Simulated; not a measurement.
With r²SCAN+D4 in a plane-wave PAW code, Bi2Se3 in the trigonal phase (R-3m; Bi on 6c, Se on 3a, Se on 6c) relaxes to a = 4.149 Å, c = 29.471 Å. Bi has 6 nearest neighbours from 2.85 Å (octahedral); Se on 3a has 6 nearest neighbours from 3.08 Å (octahedral); Se on 6c has 3 nearest neighbours from 2.85 Å (trigonal pyramidal). Against the elements it lies at -0.44 eV/atom, with no fitted shifts.

It is gapped at this level: 0.68 eV (direct). The valence maximum lies at Γ and the conduction minimum at Γ. HSE06 on the same cell gives 0.86 eV. Gap from r²SCAN+D4 with spin–orbit coupling: 0.03 eV. Electrons at the band edge weigh 0.11, 0.11, 0.56 mₑ (principal values). The hole mass is 0.30, 0.30, 0.45 mₑ (principal values).

An equation-of-state fit gives a bulk modulus of 25.6 GPa. The relaxed-ion elastic constants in GPa are C11 = 83.4, C12 = 23.8, C13 = 17.1, C14 = -8.2, C33 = 31.6, C44 = 16.1. The elastic constants imply a Debye temperature near 173 K. Bader charges are Bi +1.11, Se -0.91 to -0.66 e.

Measured, for comparison: gap (eV) 0.30 [temperature not stated; as given in Sudong Park, Byungki Ryu, Journal of the Korean Physical Society (2016), arXiv:1610.06451] against 0.68 (0.03 with spin–orbit coupling); HSE06 0.86; a (Å) 4.143 [temperature not stated; as given in Xin Luo, Michael B. Sullivan, Su Ying Quek, Physical Review B (2012), arXiv:1308.1523] against 4.149; c (Å) 28.636 [temperature not stated; as given in Xin Luo, Michael B. Sullivan, Su Ying Quek, Physical Review B (2012), arXiv:1308.1523] against 29.471. The calculation is for a static lattice.

Symmetry was held in the r²SCAN+D4 relaxation. The references are the lowest solids computed at this level, not always the standard phases. Spin–orbit coupling is left out wherever it is not named.

Potentials: the earlier of the program's two PAW sets. The files were generated under PBE; for other functionals the program regenerates the frozen cores, and for LDA and PBEsol the local potential too.
